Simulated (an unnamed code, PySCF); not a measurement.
**Grey tin (α-Sn), bulk modulus**

Reference value: 42.8 GPa (measured, 0 K value with the zero-point phonon effect removed; as tabulated in Mejia-Rodriguez and Trickey (2018), arXiv:1807.09216).

```json
[
 {"level (code)": "PBE (unnamed code)", "value (GPa)": "35.1", "cell (Å³/atom)": "36.85"},
 {"level (code)": "PBE-D4 (unnamed code)", "value (GPa)": "…", "cell (Å³/atom)": "35.34"},
 {"level (code)": "r²SCAN+SOC (unnamed code)", "value (GPa)": "42.4", "cell (Å³/atom)": "35.36"},
 {"level (code)": "r²SCANh (unnamed code)", "value (GPa)": "45.1", "cell (Å³/atom)": "34.99"},
 {"level (code)": "MP2 (PySCF)", "value (GPa)": "47.4 ± 1", "cell (Å³/atom)": "33.45"}
]
```

Task: What belongs in the gaps?

Result: 
- PBE-D4 (unnamed code), value (GPa): 39.9

Errors against the reference: PBE -18.0 %, PBE-D4 -6.8 %, r²SCAN+SOC -0.9 %, r²SCANh +5.4 %, MP2 +10.7 %.

Once the reference is moved by up to 5.0 % (a margin picked here for doubts on the reference and the settings) and values within 1.7 % count as equal, the nearest can be r²SCAN+SOC (-0.9 %), r²SCANh (+5.4 %) or PBE-D4 (-6.8 %). By the same margin the farthest can be PBE (-18.0 %) or MP2 (+10.7 %).

A ± on a computed value is a rough bar: the spread of its extrapolation, a floor set from checks against published values, or a statistical error. Each level is taken at its own relaxed cell. Cutoffs and k meshes differ between the levels. The unnamed code's density-functional and Hartree–Fock values are scalar-relativistic unless marked +SOC, with PAW data made under PBE.

Differences are worked out from the printed values.
